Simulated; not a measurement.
## Group exchange: C4H10 + H3NO → C4H10O + NH3

Species: C4H10 `CCCC`, singlet; H3NO (hydroxylamine) `NO`, singlet; C4H10O (1-butanol) `CCCCO`, singlet; NH3 (ammonia) `N`, singlet. The partners trade H for OH: C–H and N–OH bonds give way to C–OH and N–H.

Shapes, held fixed at every level: PBE0-D4/def2-TZVP. Flexible molecules stand in one conformer, not always the lowest. Programs: an electronic-structure code. The zero-point and thermal change to 298 K, harmonic and unscaled (PBE0-D4/def2-TZVP), is -0.4 kJ/mol.

**The experiment to reproduce.** Tabulated heats of formation (Active Thermochemical Tables, CRC Handbook of Chemistry and Physics): C4H10 -125.8 (ATcT); H3NO -43.5 (ATcT); C4H10O -274.9 (CRC); NH3 -45.6 (ATcT) kJ/mol, which give ΔH(298 K) = -151.1 kJ/mol.

```json
{"level": "HF/def2-TZVPP", "kind": "Hartree–Fock", "ΔH (kJ/mol)": "-154.6", "computed − measured": "-3.4", "core time (all species)": "–"}
{"level": "B3LYP-D4/def2-TZVPP", "kind": "global hybrid", "ΔH (kJ/mol)": "-143.0", "computed − measured": "+8.1", "core time (all species)": "38 s"}
{"level": "PBE0-D4/def2-TZVPP", "kind": "global hybrid", "ΔH (kJ/mol)": "-144.6", "computed − measured": "+6.5", "core time (all species)": "22 s"}
{"level": "wB97M-V/def2-TZVPP", "kind": "range-separated hybrid", "ΔH (kJ/mol)": "-146.5", "computed − measured": "+4.6", "core time (all species)": "85 s"}
{"level": "wB97X-V/def2-TZVPP", "kind": "range-separated hybrid", "ΔH (kJ/mol)": "-143.4", "computed − measured": "+7.7", "core time (all species)": "58 s"}
{"level": "MP2/def2-SVP", "kind": "perturbation theory", "ΔH (kJ/mol)": "-147.0", "computed − measured": "+4.1", "core time (all species)": "–"}
{"level": "CCSD(T)/CBS estimate", "kind": "coupled cluster or CI", "ΔH (kJ/mol)": "-152.7", "computed − measured": "-1.5", "core time (all species)": "66 min"}
```

Nearest: CCSD(T)/CBS estimate (-1.5); farthest: B3LYP-D4/def2-TZVPP (+8.1). 7 of 7 levels lie within 10 kJ/mol. The CBS estimate extrapolates MP2 from def2-TZVPP and def2-QZVPP and adds CCSD(T) − MP2 in the triple-zeta set, cores frozen. Core time is wall time times threads, on shared x86 and Arm servers, and rough.

Time and hardware: 28 of the runs behind this (inputs of 4 to 15 atoms) needed 0.45 s to 16 min of wall time each (median 4 s), on 2 to 4 threads of AMD EPYC 7R13 or Arm Neoverse V1 (where recorded), plus one NVIDIA H100 GPU for one of the runs. For example: PBE0-D4/def2-TZVPP single point (4 runs), 0.46 to 3.4 s each on 2 to 4 threads; B3LYP-D4/def2-TZVPP single point (4 runs), 0.76 to 6 s each on 2 to 4 threads; wB97X-V/def2-TZVPP single point (4 runs), 1.3 to 9 s each on 2 to 4 threads; PBE0-D4/def2-TZVP vibrational analysis (4 runs), 7.5 s to 3.7 min each on 2 to 4 threads. This isn't a like-for-like benchmark. Some hosts and some GPUs were shared with other jobs. The program was a development build.
